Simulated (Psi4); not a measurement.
**C3H3N (acrylonitrile) at CAM-B3LYP/6-311+G(d,p)**

Aim: the energy change on altering one bond length of C3H3N (acrylonitrile) at CAM-B3LYP/6-311+G**, from 2 runs. 

The calculation is run with Psi4 1.11.

**The experiment to reproduce.**

From NIST CCCBDB, for the gas: dipole moment 3.87 D.

The runs below are set against these values where they give the same quantity.

### 1 The structure to begin with

C3H3N: 7 atoms, total charge 0, spin state singlet. SMILES: `C=CC#N`. Geometry: relaxed at PBE0-D4/def2-TZVP.

Bond lengths: C1–C2 1.329 Å, C2–C3 1.423 Å, C3–N4 1.152 Å, C1–H5 1.083 Å, C1–H6 1.083 Å, C2–H7 1.085 Å. Angles: C1–C2–C3 122.7°, C2–C3–N4 178.9°, C1–C2–H7 121.5°, C3–C2–H7 115.8°, C2–C1–H5 121.6°, C2–C1–H6 120.6°, H5–C1–H6 117.9°.

### 2 A single-point energy at CAM-B3LYP/6-311+G(d,p)

File c3h3n.xyz:

```xyz
7
C3H3N
C     -0.540840     0.829550    -0.350560
C      0.371580     0.105220     0.289410
C      0.413320    -1.315880     0.218830
N      0.465120    -2.465750     0.175380
H     -1.304630     0.366690    -0.963300
H     -0.540500     1.909410    -0.272510
H      1.135950     0.570750     0.902750
```

File calc.py:

```python
import psi4

psi4.set_memory(2200000000)
psi4.set_num_threads(1)
psi4.set_output_file('output.dat', False)

with open('c3h3n.xyz') as f:
    atoms = ''.join(f.readlines()[2:])
m = psi4.geometry('0 1\n' + atoms + 'symmetry c1')

psi4.set_options({
    'basis': '6-311+G**',
    'puream': True,
    'e_convergence': 1e-09,
    'd_convergence': 1e-08,
    'scf_type': 'pk',
    'dft_radial_points': 99,
    'dft_spherical_points': 590,
})

result, w = psi4.energy('CAM-B3LYP', return_wfn=True)
psi4.oeprop(w, 'DIPOLE', 'LOWDIN_CHARGES', 'MULLIKEN_CHARGES', title='CAM-B3LYP')
print('E =', round(result, 9))
```

Started as:

```sh
$ python calc.py
```

output.dat:

```text
[...]
  Running in c1 symmetry.
[...]
  Nuclear repulsion =   90.529370654291583
[...]
  Multiplicity = 1
[...]
  Nalpha       = 14
  Nbeta        = 14
[...]
    Number of basis functions: 106
[...]
   @RKS iter   1:  -170.57791132183922   -7.62388e-01   6.29643e-03 DIIS/ADIIS
[...]
   @RKS iter  12:  -170.78596876949851   -4.40536e-12   2.64399e-09 DIIS
[...]
    Orbital Energies [Eh]
    ---------------------
    Doubly Occupied:
       1A    -14.397727     2A    -10.307778     3A    -10.294488
       4A    -10.292159     5A     -1.005528     6A     -0.910784
       7A     -0.743381     8A     -0.620294     9A     -0.561105
      10A     -0.489768    11A     -0.461264    12A     -0.444268
      13A     -0.413879    14A     -0.360273
[...]
  @RKS Final Energy:  -170.78596876949851
   => Energetics <=
    Nuclear Repulsion Energy =             90.5293706542915828
    One-Electron Energy =                -408.0262182195573359
    Two-Electron Energy =                 164.2640154343948495
    DFT Exchange-Correlation Energy =     -17.5531366386276204
    Empirical Dispersion Energy =           0.0000000000000000
    VV10 Nonlocal Energy =                  0.0000000000000000
    Total Energy =                       -170.7859687694985098
[...]
 Multipole Moments:
 ------------------------------------------------------------------------------------
     Multipole            Electronic (a.u.)      Nuclear  (a.u.)        Total (a.u.)
 ------------------------------------------------------------------------------------
 L = 1.  Multiply by 2.5417464519 to convert [e a0] to [Debye]
 Dipole X            :          0.9359694           -1.1285732           -0.1926038
 Dipole Y            :         -2.9933143            4.5956901            1.6023758
 Dipole Z            :          0.4945469           -0.5253293           -0.0307824
 Magnitude           :                                                    1.6142032
[...]
  Mulliken Charges: (a.u.)
   Center  Symbol    Alpha    Beta     Spin     Total
       1     C     3.15004  3.15004  0.00000 -0.30007
       2     C     2.94896  2.94896  0.00000  0.10208
       3     C     3.01105  3.01105  0.00000 -0.02210
       4     N     3.64160  3.64160  0.00000 -0.28319
       5     H     0.41697  0.41697  0.00000  0.16606
       6     H     0.42082  0.42082  0.00000  0.15835
       7     H     0.41057  0.41057  0.00000  0.17886
   Total alpha = 14.00000, Total beta = 14.00000, Total charge = -0.00000
  Lowdin Charges: (a.u.)
[...]
```

Standard output:

```text
E = -170.785968769
```

Run time: 17 s. Hardware: 1 thread of Intel Xeon 6975P-C (Granite Rapids), shared host; peak memory 1.1 GiB.

### 3 The distorted shape at the same level

File c3h3n.xyz:

```xyz
7
C3H3N
C     -0.814541     1.046829    -0.542533
C      0.371580     0.105220     0.289410
C      0.413320    -1.315880     0.218830
N      0.465120    -2.465750     0.175380
H     -1.578331     0.583969    -1.155273
H     -0.814201     2.126689    -0.464483
H      1.135950     0.570750     0.902750
```

File run_ase.py:

```python
import numpy as np
from ase.calculators.psi4 import Psi4
from ase.io import read

a = read('c3h3n.xyz')
calc = Psi4(atoms=a, method='cam-b3lyp', basis='6-311+G**', memory='2200MB', num_threads=1, charge=0, multiplicity=1, label='calc')
calc.psi4.set_options({'puream': True, 'e_convergence': 1e-09, 'd_convergence': 1e-08, 'scf_type': 'pk', 'dft_radial_points': 99, 'dft_spherical_points': 590})
a.calc = calc

print(f'energy: {a.get_potential_energy():.6f} eV')
```

Started as:

```sh
$ python run_ase.py
```

calc.dat:

```text
[...]
  Running in c1 symmetry.
[...]
  Nuclear repulsion =   84.578612244909692
[...]
  Multiplicity = 1
[...]
  Nalpha       = 14
  Nbeta        = 14
[...]
    Number of basis functions: 106
[...]
   @RKS iter   1:  -170.50789284243538   -1.09331e+00   5.77070e-03 DIIS/ADIIS
[...]
   @RKS iter  13:  -170.69115108807645   -6.02540e-12   3.78756e-09 DIIS
[...]
    Orbital Energies [Eh]
    ---------------------
    Doubly Occupied:
       1A    -14.400415     2A    -10.349403     3A    -10.343770
       4A    -10.299283     5A     -1.006829     6A     -0.854545
       7A     -0.762314     8A     -0.596454     9A     -0.527178
      10A     -0.511403    11A     -0.451794    12A     -0.447837
      13A     -0.409946    14A     -0.318921
[...]
  @RKS Final Energy:  -170.69115108807645
   => Energetics <=
    Nuclear Repulsion Energy =             84.5786122449096922
    One-Electron Energy =                -396.0799412514135156
    Two-Electron Energy =                 158.2122022968406725
    DFT Exchange-Correlation Energy =     -17.4020243784132695
    Empirical Dispersion Energy =           0.0000000000000000
    VV10 Nonlocal Energy =                  0.0000000000000000
    Total Energy =                       -170.6911510880764524
[...]
 Multipole Moments:
 ------------------------------------------------------------------------------------
     Multipole            Electronic (a.u.)      Nuclear  (a.u.)        Total (a.u.)
 ------------------------------------------------------------------------------------
 L = 1.  Multiply by 2.5417464519 to convert [e a0] to [Debye]
 Dipole X            :          1.1512882           -1.4384981           -0.2872099
 Dipole Y            :         -3.1999860            4.8417256            1.6417396
 Dipole Z            :          0.6430025           -0.7427096           -0.0997071
 Magnitude           :                                                    1.6696526
[...]
```

On the terminal:

```text
energy: -4644.742803 eV
```

Wall time 17 s (1 thread of Intel Xeon 6975P-C (Granite Rapids), shared host); peak memory 1.1 GiB.

### 4 Summary of results

At CAM-B3LYP/6-311+G**:

| quantity | value |
| --- | --- |
| first shape: total energy | -170.78597 Eh |
| first shape: dipole moment | 4.10 D |
| first shape: HOMO energy | -9.80 eV |
| first shape: LUMO energy | -0.65 eV |
| first shape: HOMO–LUMO gap | 9.16 eV |
| distorted shape: total energy | -170.69115 Eh |
| distorted shape: dipole moment | 4.24 D |
| distorted shape: HOMO energy | -8.68 eV |
| distorted shape: LUMO energy | -2.18 eV |
| distorted shape: HOMO–LUMO gap | 6.50 eV |
| energy change with the C1–C2 bond stretched from 1.329 to 1.728 Å | 2.580 eV |

**Reading.** With the C1–C2 bond stretched from 1.329 to 1.728 Å the energy rises by 2.58 eV (249 kJ/mol). The first shape isn't relaxed at this level, so the change isn't measured from a minimum. Mulliken charges (first shape) run from -0.30 on C1 to +0.18 on H7; in a basis this large or diffuse they mean little. Experiment gives 3.87 D for the dipole moment (NIST CCCBDB), so the computed value is 0.23 D (6 %) too high.
